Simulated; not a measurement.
A calculation on rock-salt SrSe returned lattice constant a 6.269 Å, bulk modulus 44.0 GPa, cohesive energy 4.25 eV/atom, formation enthalpy -2.290 eV/atom.

For reference: lattice constant a 6.234 Å (measured, room temperature, no zero-point or thermal correction; as tabulated in Lucero et al. (2012), arXiv:1111.4515); formation enthalpy -1.999 eV/atom (measured, 298 K, copied from a table, unchecked, no zero-point or thermal correction; as tabulated in the CRC Handbook).

Which level of theory produced these numbers?
A) B3LYP (VWN-RPA form)
B) PBE0
C) r²SCAN
D) PBE

B, PBE0

The others give: B3LYP (VWN-RPA form) 6.348 Å, 40.9 GPa, 3.94 eV/atom, -2.372 eV/atom; PBE 6.295 Å, 41.2 GPa, 4.19 eV/atom, -2.072 eV/atom; r²SCAN 6.274 Å, 44.8 GPa, 4.54 eV/atom, -2.380 eV/atom.

Unless a cell is named, each level is at its own relaxed cell (B3LYP (VWN-RPA form) 31.98, PBE 31.18, PBE0 30.80, r²SCAN 30.86 Å³/atom).

Caveats: an element that serves as reference has a cell well above its measured volume (PBE, r²SCAN and, most of all, B3LYP, whose trigonal Se is far too large). The program's density-functional and Hartree–Fock values are scalar-relativistic unless marked +SOC, with PAW data made under PBE.
